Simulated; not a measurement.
# SiHO (doublet): wB97M-V, B2PLYP, RPA-PBE over vertical spin and charge gaps and displaced geometries, cc-pVDZ

Aim: run SiHO (doublet) with these functionals over vertical spin and charge gaps and displaced geometries, and hold them against the top wave-function level at the same points.

Program: an electronic-structure code, Gaussian basis. Level of theory: cc-pVDZ, all electrons in the functionals, frozen cores in the correlation of double hybrids and RPA. These are calculated values, not measurements.

Plan: wB97M-V, B2PLYP, RPA-PBE, at charge 0, doublet; charge 0, quartet; charge 1, singlet; charge 1, triplet; displaced geometry v1; displaced geometry v2.

30 further runs of the same task are left out: 9 for a known fault of the program, 6 that didn't finish, 15 set aside as unsound or not needed.

## (1) The system

The geometry is a PBE0/def2-TZVP stationary point (not a proven minimum).

3 atoms, charge 0, spin multiplicity 2.

Atoms are counted from 1 here; the program's logs count them from 0.

Bond lengths: Si1–O2 1.523 Å, Si1–H3 1.528 Å. Angles: O2–Si1–H3 118.9°.

No dispersion term is added; wB97M-V holds VV10 nonlocal correlation.

The geometry shown and the zero of energy belong to the point charge 0, doublet. The yardstick, RCCSDT(Q), and other wave-function levels (R restricted, U unrestricted, valence and pair active spaces) come from earlier runs.

## (2) wB97M-V, charge 0, doublet

The input, in.yaml:

```yaml
crystal:
  periodic: [false, false, false]
  atoms:
    - {symbol: Si, position_ang: [0.000000, -0.101589, 0.514766]}
    - {symbol: O, position_ang: [0.000000, 0.107669, -0.993765]}
    - {symbol: H, position_ang: [0.000000, 1.121646, 1.430812]}
basis:
  gaussian: {orbitals: cc-pVDZ}
magnetization: {spin_polarized: true, initial_magnetization: 1}
hamiltonian: {xc: {name: wB97M-V}}
output: {forces: true, orbitals: {seedname: orbitals}}
```

The run is started by

```sh
dft run in.yaml --threads 1 --pin off --events-out ev --progress --plain --max-ram 2393MiB
```

Output, cut to the lines that bear on the results:

```text
Functional definition: wB97M-V
  name "wB97M-V"
  cite "Mardirossian & Head-Gordon, J. Chem. Phys. 144, 214110 (2016) doi:10.1063/1.4952647"
  cite "Becke, J. Chem. Phys. 107, 8554 (1997) doi:10.1063/1.475007"
  cite "Vydrov & Van Voorhis, J. Chem. Phys. 133, 244103 (2010) doi:10.1063/1.3521275"
  # Of w^i u^j: cxij and so on, Table III.
[...]
  gx(w, u) = 1 - cx + cx01*u + cx10*w
  gss(w, u) = css00 + css04*u^4 + css10*w + css20*w^2 + css43*w^4*u^3
  gos(w, u) = cos00 + cos10*w + (cos20 + cos21*u)*w^2 + (cos60 + cos61*u)*w^6
[...]
      + integral(e_c_pw_mod_opposite_spin*gos(b97_w_opposite, b97_u_opposite)) + vv10(b, c)
357 factors; integrals over basis functions are off by at most 1.0e-3 eV
108 factors; integrals over basis functions are off by at most 1.1e-5 eV
[...]
mean field -9937.95919964 eV, -365.2132643960 hartree, gradient 7.6e-5 eV, S^2 0.755170; 0 other end points of the search recorded, 0 dependent functions left out
[...]
reference -9937.95922855 eV, -365.2132654586 hartree; 12, 11 occupied and 25, 26 virtual orbitals, 357 factors
Total energy: -9937.95922855 eV, -365.2132654586 hartree
Atom 0 at     0.000000    -0.101589     0.514766 Å, force     0.000000    -0.480476     1.523121 eV/Å
Atom 1 at     0.000000     0.107669    -0.993765 Å, force    -0.000000     0.270461    -1.624805 eV/Å
Atom 2 at     0.000000     1.121646     1.430812 Å, force    -0.000000     0.210015     0.101684 eV/Å
Dipole moment:     0.000000    -0.045596     0.633242 e Å
```

It took 2.4 s on 1 thread of Intel Xeon 6975P-C, shared host.

From the report: ⟨S²⟩ of the determinant 0.755 (pure doublet: 0.75).

## (3) wB97M-V, charge 0, quartet

Edit in.yaml of step 2 so:

```diff
@@ -8,3 +8,3 @@
   gaussian: {orbitals: cc-pVDZ}
-magnetization: {spin_polarized: true, initial_magnetization: 1}
+magnetization: {spin_polarized: true, initial_magnetization: 3}
 hamiltonian: {xc: {name: wB97M-V}}
```

Same command.

Output, cut to the lines that bear on the results:

```text
Functional definition: wB97M-V
  name "wB97M-V"
  cite "Mardirossian & Head-Gordon, J. Chem. Phys. 144, 214110 (2016) doi:10.1063/1.4952647"
  cite "Becke, J. Chem. Phys. 107, 8554 (1997) doi:10.1063/1.475007"
  cite "Vydrov & Van Voorhis, J. Chem. Phys. 133, 244103 (2010) doi:10.1063/1.3521275"
  # Of w^i u^j: cxij and so on, Table III.
[...]
  gx(w, u) = 1 - cx + cx01*u + cx10*w
  gss(w, u) = css00 + css04*u^4 + css10*w + css20*w^2 + css43*w^4*u^3
  gos(w, u) = cos00 + cos10*w + (cos20 + cos21*u)*w^2 + (cos60 + cos61*u)*w^6
[...]
      + integral(e_c_pw_mod_opposite_spin*gos(b97_w_opposite, b97_u_opposite)) + vv10(b, c)
357 factors; integrals over basis functions are off by at most 1.0e-3 eV
108 factors; integrals over basis functions are off by at most 1.1e-5 eV
[...]
mean field -9933.56715378 eV, -365.0518596876 hartree, gradient 5.2e-6 eV, S^2 3.753764; 3 other end points of the search recorded, 0 dependent functions left out
[...]
reference -9933.56718126 eV, -365.0518606977 hartree; 13, 10 occupied and 24, 27 virtual orbitals, 357 factors
Total energy: -9933.56718126 eV, -365.0518606977 hartree
Atom 0 at     0.000000    -0.101589     0.514766 Å, force    -0.000000    -1.696001     9.953857 eV/Å
Atom 1 at     0.000000     0.107669    -0.993765 Å, force     0.000000     1.719988    -9.427508 eV/Å
Atom 2 at     0.000000     1.121646     1.430812 Å, force    -0.000000    -0.023987    -0.526349 eV/Å
Dipole moment:     0.000000    -0.061276     0.116224 e Å
```

Run time: 5.5 s. Hardware: 1 thread of Intel Xeon 6975P-C, shared host.

From the report: ⟨S²⟩ of the determinant 3.754 (pure quartet: 3.75).

From charge 0, doublet: +423.8 kJ/mol.

## (4) wB97M-V, charge 1, singlet

Edit in.yaml of step 3 so:

```diff
@@ -8,3 +8,4 @@
   gaussian: {orbitals: cc-pVDZ}
-magnetization: {spin_polarized: true, initial_magnetization: 3}
+total_charge: 1
+magnetization: {spin_polarized: true, initial_magnetization: 0}
 hamiltonian: {xc: {name: wB97M-V}}
```

Launched as before.

Output, cut to the lines that bear on the results:

```text
Functional definition: wB97M-V
  name "wB97M-V"
  cite "Mardirossian & Head-Gordon, J. Chem. Phys. 144, 214110 (2016) doi:10.1063/1.4952647"
  cite "Becke, J. Chem. Phys. 107, 8554 (1997) doi:10.1063/1.475007"
  cite "Vydrov & Van Voorhis, J. Chem. Phys. 133, 244103 (2010) doi:10.1063/1.3521275"
  # Of w^i u^j: cxij and so on, Table III.
[...]
  gx(w, u) = 1 - cx + cx01*u + cx10*w
  gss(w, u) = css00 + css04*u^4 + css10*w + css20*w^2 + css43*w^4*u^3
  gos(w, u) = cos00 + cos10*w + (cos20 + cos21*u)*w^2 + (cos60 + cos61*u)*w^6
[...]
      + integral(e_c_pw_mod_opposite_spin*gos(b97_w_opposite, b97_u_opposite)) + vv10(b, c)
356 factors; integrals over basis functions are off by at most 1.0e-3 eV
108 factors; integrals over basis functions are off by at most 1.1e-5 eV
[...]
mean field -9928.40660665 eV, -364.8622130788 hartree, gradient 2.1e-5 eV, S^2 0.000000; 1 other end points of the search recorded, 0 dependent functions left out
[...]
reference -9928.40663568 eV, -364.8622141457 hartree; 11, 11 occupied and 26, 26 virtual orbitals, 356 factors
Total energy: -9928.40663568 eV, -364.8622141457 hartree
Atom 0 at     0.000000    -0.101589     0.514766 Å, force     0.000000     1.604018    -0.186824 eV/Å
Atom 1 at     0.000000     0.107669    -0.993765 Å, force    -0.000000    -0.785863    -0.204634 eV/Å
Atom 2 at     0.000000     1.121646     1.430812 Å, force    -0.000000    -0.818155     0.391458 eV/Å
Dipole moment:     0.000000    -0.101373     1.162538 e Å
```

Run time: 2.7 s. Hardware: 1 thread of Intel Xeon 6975P-C, shared host.

From the report: ⟨S²⟩ of the determinant 0.000 (pure singlet: 0.00).

From charge 0, doublet: +921.7 kJ/mol.

## (5) wB97M-V, charge 1, triplet

Edit in.yaml of step 4 so:

```diff
@@ -9,4 +9,4 @@
 total_charge: 1
-magnetization: {spin_polarized: true, initial_magnetization: 0}
+magnetization: {spin_polarized: true, initial_magnetization: 2}
 hamiltonian: {xc: {name: wB97M-V}}
-output: {forces: true, orbitals: {seedname: orbitals}}
+output: {orbitals: {seedname: orbitals}}
```

Same command.

Output, cut to the lines that bear on the results:

```text
Functional definition: wB97M-V
  name "wB97M-V"
  cite "Mardirossian & Head-Gordon, J. Chem. Phys. 144, 214110 (2016) doi:10.1063/1.4952647"
  cite "Becke, J. Chem. Phys. 107, 8554 (1997) doi:10.1063/1.475007"
  cite "Vydrov & Van Voorhis, J. Chem. Phys. 133, 244103 (2010) doi:10.1063/1.3521275"
  # Of w^i u^j: cxij and so on, Table III.
[...]
  gx(w, u) = 1 - cx + cx01*u + cx10*w
  gss(w, u) = css00 + css04*u^4 + css10*w + css20*w^2 + css43*w^4*u^3
  gos(w, u) = cos00 + cos10*w + (cos20 + cos21*u)*w^2 + (cos60 + cos61*u)*w^6
[...]
      + integral(e_c_pw_mod_opposite_spin*gos(b97_w_opposite, b97_u_opposite)) + vv10(b, c)
356 factors; integrals over basis functions are off by at most 1.0e-3 eV
108 factors; integrals over basis functions are off by at most 1.1e-5 eV
[...]
mean field -9926.63010932 eV, -364.7969280059 hartree, gradient 1.1e-5 eV, S^2 2.005990; 3 other end points of the search recorded, 0 dependent functions left out
reference -9926.63013720 eV, -364.7969290306 hartree; 12, 10 occupied and 25, 27 virtual orbitals, 356 factors
Total energy: -9926.63013720 eV, -364.7969290306 hartree
```

Run time: 2.9 s. Hardware: 1 thread of Intel Xeon 6975P-C, shared host.

From the report: ⟨S²⟩ of the determinant 2.006 (pure triplet: 2.00).

From charge 0, doublet: +1093.1 kJ/mol.

## (6) wB97M-V, displaced geometry v1

The input, in.yaml:

```yaml
crystal:
  periodic: [false, false, false]
  atoms:
    - {symbol: Si, position_ang: [-0.000758, -0.096827, 0.519925]}
    - {symbol: O, position_ang: [-0.001591, 0.096289, -0.999759]}
    - {symbol: H, position_ang: [0.046373, 1.169576, 1.382205]}
basis:
  gaussian: {orbitals: cc-pVDZ}
magnetization: {spin_polarized: true, initial_magnetization: 1}
hamiltonian: {xc: {name: wB97M-V}}
output: {forces: true, orbitals: {seedname: orbitals}}
```

The command is unchanged.

Output, cut to the lines that bear on the results:

```text
Functional definition: wB97M-V
  name "wB97M-V"
  cite "Mardirossian & Head-Gordon, J. Chem. Phys. 144, 214110 (2016) doi:10.1063/1.4952647"
  cite "Becke, J. Chem. Phys. 107, 8554 (1997) doi:10.1063/1.475007"
  cite "Vydrov & Van Voorhis, J. Chem. Phys. 133, 244103 (2010) doi:10.1063/1.3521275"
  # Of w^i u^j: cxij and so on, Table III.
[...]
  gx(w, u) = 1 - cx + cx01*u + cx10*w
  gss(w, u) = css00 + css04*u^4 + css10*w + css20*w^2 + css43*w^4*u^3
  gos(w, u) = cos00 + cos10*w + (cos20 + cos21*u)*w^2 + (cos60 + cos61*u)*w^6
[...]
      + integral(e_c_pw_mod_opposite_spin*gos(b97_w_opposite, b97_u_opposite)) + vv10(b, c)
357 factors; integrals over basis functions are off by at most 1.0e-3 eV
108 factors; integrals over basis functions are off by at most 1.2e-5 eV
[...]
mean field -9937.97356215 eV, -365.2137922085 hartree, gradient 7.9e-5 eV, S^2 0.755547; 0 other end points of the search recorded, 0 dependent functions left out
[...]
reference -9937.97359104 eV, -365.2137932703 hartree; 12, 11 occupied and 25, 26 virtual orbitals, 357 factors
Total energy: -9937.97359104 eV, -365.2137932703 hartree
Atom 0 at    -0.000758    -0.096827     0.519925 Å, force    -0.003921    -0.268169     1.064853 eV/Å
Atom 1 at    -0.001591     0.096289    -0.999759 Å, force    -0.000943     0.138875    -1.163689 eV/Å
Atom 2 at     0.046373     1.169576     1.382205 Å, force     0.004864     0.129294     0.098835 eV/Å
Dipole moment:     0.001714    -0.040436     0.635140 e Å
```

Wall time 2.3 s (1 thread of Intel Xeon 6975P-C, shared host).

From the report: ⟨S²⟩ of the determinant 0.756 (pure doublet: 0.75).

From charge 0, doublet: -1.4 kJ/mol.

## (7) wB97M-V, displaced geometry v2

The input, in.yaml:

```yaml
crystal:
  periodic: [false, false, false]
  atoms:
    - {symbol: Si, position_ang: [0.060472, -0.104023, 0.510576]}
    - {symbol: O, position_ang: [-0.104402, 0.113609, -0.986361]}
    - {symbol: H, position_ang: [-0.027782, 1.095162, 1.430036]}
basis:
  gaussian: {orbitals: cc-pVDZ}
magnetization: {spin_polarized: true, initial_magnetization: 1}
hamiltonian: {xc: {name: wB97M-V}}
output: {forces: true, orbitals: {seedname: orbitals}}
```

The command is unchanged.

Output, cut to the lines that bear on the results:

```text
Functional definition: wB97M-V
  name "wB97M-V"
  cite "Mardirossian & Head-Gordon, J. Chem. Phys. 144, 214110 (2016) doi:10.1063/1.4952647"
  cite "Becke, J. Chem. Phys. 107, 8554 (1997) doi:10.1063/1.475007"
  cite "Vydrov & Van Voorhis, J. Chem. Phys. 133, 244103 (2010) doi:10.1063/1.3521275"
  # Of w^i u^j: cxij and so on, Table III.
[...]
  gx(w, u) = 1 - cx + cx01*u + cx10*w
  gss(w, u) = css00 + css04*u^4 + css10*w + css20*w^2 + css43*w^4*u^3
  gos(w, u) = cos00 + cos10*w + (cos20 + cos21*u)*w^2 + (cos60 + cos61*u)*w^6
[...]
      + integral(e_c_pw_mod_opposite_spin*gos(b97_w_opposite, b97_u_opposite)) + vv10(b, c)
356 factors; integrals over basis functions are off by at most 1.4e-3 eV
108 factors; integrals over basis functions are off by at most 1.2e-5 eV
[...]
mean field -9937.95247723 eV, -365.2130173520 hartree, gradient 7.4e-5 eV, S^2 0.755033; 0 other end points of the search recorded, 0 dependent functions left out
[...]
reference -9937.95250613 eV, -365.2130184141 hartree; 12, 11 occupied and 25, 26 virtual orbitals, 356 factors
Total energy: -9937.95250613 eV, -365.2130184141 hartree
Atom 0 at     0.060472    -0.104023     0.510576 Å, force     0.223428    -0.643690     1.474260 eV/Å
Atom 1 at    -0.104402     0.113609    -0.986361 Å, force    -0.193265     0.279602    -1.715773 eV/Å
Atom 2 at    -0.027782     1.095162     1.430036 Å, force    -0.030163     0.364088     0.241513 eV/Å
Dipole moment:     0.063208    -0.047331     0.631267 e Å
```

It took 2.3 s on 1 thread of Intel Xeon 6975P-C, shared host.

From the report: ⟨S²⟩ of the determinant 0.755 (pure doublet: 0.75).

From charge 0, doublet: +0.6 kJ/mol.

## (8) B2PLYP, charge 0, doublet

The input, in.yaml:

```yaml
crystal:
  periodic: [false, false, false]
  atoms:
    - {symbol: Si, position_ang: [0.000000, -0.101589, 0.514766]}
    - {symbol: O, position_ang: [0.000000, 0.107669, -0.993765]}
    - {symbol: H, position_ang: [0.000000, 1.121646, 1.430812]}
basis:
  gaussian: {orbitals: cc-pVDZ}
magnetization: {spin_polarized: true, initial_magnetization: 1}
hamiltonian: {xc: {name: B2PLYP}}
correlation: {electrons: outside_noble_gas}
```

Same command.

Output, cut to the lines that bear on the results:

```text
Functional definition: B2PLYP
  name "B2PLYP"
  cite "Grimme, J. Chem. Phys. 124, 034108 (2006) doi:10.1063/1.2148954"
  cite "Becke, Phys. Rev. A 38, 3098 (1988) doi:10.1103/PhysRevA.38.3098"
  cite "Lee, Yang & Parr, Phys. Rev. B 37, 785 (1988) doi:10.1103/PhysRevB.37.785"
[...]
357 factors; integrals over basis functions are off by at most 1.0e-3 eV
[...]
mean field -9931.52782988 eV, -364.9769159168 hartree, gradient 6.9e-6 eV, S^2 0.763614; 2 other end points of the search recorded, 0 dependent functions left out
6 core orbitals not correlated: weight in the atoms' cores, before any rotation towards them, 1.000 or more for the frozen orbitals, at most 0.000 for the correlated occupied ones
reference -9931.52793710 eV, -364.9769198569 hartree; 6, 5 occupied and 25, 26 virtual orbitals, 357 factors
second order -9.58955798 eV of doubles, -0.00000000 eV of singles
Total energy: -9934.11711775 eV, -365.0720704909 hartree
```

It took 0.93 s on 1 thread of Intel Xeon 6975P-C, shared host.

From the report: ⟨S²⟩ of the determinant 0.764 (pure doublet: 0.75).

## (9) B2PLYP, charge 0, quartet

Edit in.yaml of step 8 so:

```diff
@@ -8,3 +8,3 @@
   gaussian: {orbitals: cc-pVDZ}
-magnetization: {spin_polarized: true, initial_magnetization: 1}
+magnetization: {spin_polarized: true, initial_magnetization: 3}
 hamiltonian: {xc: {name: B2PLYP}}
```

Launched as before.

Output, cut to the lines that bear on the results:

```text
Functional definition: B2PLYP
  name "B2PLYP"
  cite "Grimme, J. Chem. Phys. 124, 034108 (2006) doi:10.1063/1.2148954"
  cite "Becke, Phys. Rev. A 38, 3098 (1988) doi:10.1103/PhysRevA.38.3098"
  cite "Lee, Yang & Parr, Phys. Rev. B 37, 785 (1988) doi:10.1103/PhysRevB.37.785"
[...]
357 factors; integrals over basis functions are off by at most 1.0e-3 eV
[...]
mean field -9927.97718872 eV, -364.8464322607 hartree, gradient 1.6e-9 eV, S^2 3.756723; 5 other end points of the search recorded, 0 dependent functions left out
6 core orbitals not correlated: weight in the atoms' cores, before any rotation towards them, 1.000 or more for the frozen orbitals, at most 0.000 for the correlated occupied ones
reference -9927.97729512 eV, -364.8464361708 hartree; 7, 4 occupied and 24, 27 virtual orbitals, 357 factors
second order -6.52510285 eV of doubles, -0.00000000 eV of singles
Total energy: -9929.73907289 eV, -364.9111803097 hartree
```

Run time: 3 s. Hardware: 1 thread of Intel Xeon 6975P-C, shared host.

From the report: ⟨S²⟩ of the determinant 3.757 (pure quartet: 3.75).

From charge 0, doublet: +422.4 kJ/mol.

## (10) B2PLYP, charge 1, singlet

Edit in.yaml of step 9 so:

```diff
@@ -8,3 +8,4 @@
   gaussian: {orbitals: cc-pVDZ}
-magnetization: {spin_polarized: true, initial_magnetization: 3}
+total_charge: 1
+magnetization: {spin_polarized: true, initial_magnetization: 0}
 hamiltonian: {xc: {name: B2PLYP}}
```

The command is unchanged.

Output, cut to the lines that bear on the results:

```text
Functional definition: B2PLYP
  name "B2PLYP"
  cite "Grimme, J. Chem. Phys. 124, 034108 (2006) doi:10.1063/1.2148954"
  cite "Becke, Phys. Rev. A 38, 3098 (1988) doi:10.1103/PhysRevA.38.3098"
  cite "Lee, Yang & Parr, Phys. Rev. B 37, 785 (1988) doi:10.1103/PhysRevB.37.785"
[...]
356 factors; integrals over basis functions are off by at most 1.0e-3 eV
[...]
mean field -9921.98095074 eV, -364.6260745793 hartree, gradient 7.9e-6 eV, S^2 0.479657; 6 other end points of the search recorded, 0 dependent functions left out
6 core orbitals not correlated: weight in the atoms' cores, before any rotation towards them, 1.000 or more for the frozen orbitals, at most 0.000 for the correlated occupied ones
reference -9921.98105493 eV, -364.6260784083 hartree; 5, 5 occupied and 26, 26 virtual orbitals, 356 factors
second order -8.53800489 eV of doubles, -0.00000000 eV of singles
Total energy: -9924.28631625 eV, -364.7107951993 hartree
```

Wall time 1.8 s (1 thread of Intel Xeon 6975P-C, shared host).

From the report: ⟨S²⟩ of the determinant 0.480 (pure singlet: 0.00).

From charge 0, doublet: +948.5 kJ/mol.

## (11) B2PLYP, charge 1, triplet

Edit in.yaml of step 10 so:

```diff
@@ -9,3 +9,3 @@
 total_charge: 1
-magnetization: {spin_polarized: true, initial_magnetization: 0}
+magnetization: {spin_polarized: true, initial_magnetization: 2}
 hamiltonian: {xc: {name: B2PLYP}}
```

Same command.

Output, cut to the lines that bear on the results:

```text
Functional definition: B2PLYP
  name "B2PLYP"
  cite "Grimme, J. Chem. Phys. 124, 034108 (2006) doi:10.1063/1.2148954"
  cite "Becke, Phys. Rev. A 38, 3098 (1988) doi:10.1103/PhysRevA.38.3098"
  cite "Lee, Yang & Parr, Phys. Rev. B 37, 785 (1988) doi:10.1103/PhysRevB.37.785"
[...]
356 factors; integrals over basis functions are off by at most 1.0e-3 eV
[...]
mean field -9920.94799614 eV, -364.5881141981 hartree, gradient 3.5e-6 eV, S^2 2.011082; 4 other end points of the search recorded, 0 dependent functions left out
6 core orbitals not correlated: weight in the atoms' cores, before any rotation towards them, 1.000 or more for the frozen orbitals, at most 0.000 for the correlated occupied ones
reference -9920.94809876 eV, -364.5881179691 hartree; 6, 4 occupied and 25, 27 virtual orbitals, 356 factors
second order -6.57740387 eV of doubles, -0.00000000 eV of singles
Total energy: -9922.72399780 eV, -364.6533810552 hartree
```

Run time: 1.1 s. Hardware: 1 thread of Intel Xeon 6975P-C, shared host.

From the report: ⟨S²⟩ of the determinant 2.011 (pure triplet: 2.00).

From charge 0, doublet: +1099.3 kJ/mol.

## (12) B2PLYP, displaced geometry v1

The input, in.yaml:

```yaml
crystal:
  periodic: [false, false, false]
  atoms:
    - {symbol: Si, position_ang: [-0.000758, -0.096827, 0.519925]}
    - {symbol: O, position_ang: [-0.001591, 0.096289, -0.999759]}
    - {symbol: H, position_ang: [0.046373, 1.169576, 1.382205]}
basis:
  gaussian: {orbitals: cc-pVDZ}
magnetization: {spin_polarized: true, initial_magnetization: 1}
hamiltonian: {xc: {name: B2PLYP}}
correlation: {electrons: outside_noble_gas}
```

Launched as before.

Output, cut to the lines that bear on the results:

```text
Functional definition: B2PLYP
  name "B2PLYP"
  cite "Grimme, J. Chem. Phys. 124, 034108 (2006) doi:10.1063/1.2148954"
  cite "Becke, Phys. Rev. A 38, 3098 (1988) doi:10.1103/PhysRevA.38.3098"
  cite "Lee, Yang & Parr, Phys. Rev. B 37, 785 (1988) doi:10.1103/PhysRevB.37.785"
[...]
357 factors; integrals over basis functions are off by at most 1.0e-3 eV
[...]
mean field -9931.53455820 eV, -364.9771631778 hartree, gradient 1.6e-6 eV, S^2 0.764963; 2 other end points of the search recorded, 0 dependent functions left out
6 core orbitals not correlated: weight in the atoms' cores, before any rotation towards them, 1.000 or more for the frozen orbitals, at most 0.000 for the correlated occupied ones
reference -9931.53466600 eV, -364.9771671394 hartree; 6, 5 occupied and 25, 26 virtual orbitals, 357 factors
second order -9.62161364 eV of doubles, -0.00000000 eV of singles
Total energy: -9934.13250168 eV, -365.0726358398 hartree
```

It took 0.93 s on 1 thread of Intel Xeon 6975P-C, shared host.

From the report: ⟨S²⟩ of the determinant 0.765 (pure doublet: 0.75).

From charge 0, doublet: -1.5 kJ/mol.

(Part 1 of 2 ends here.)
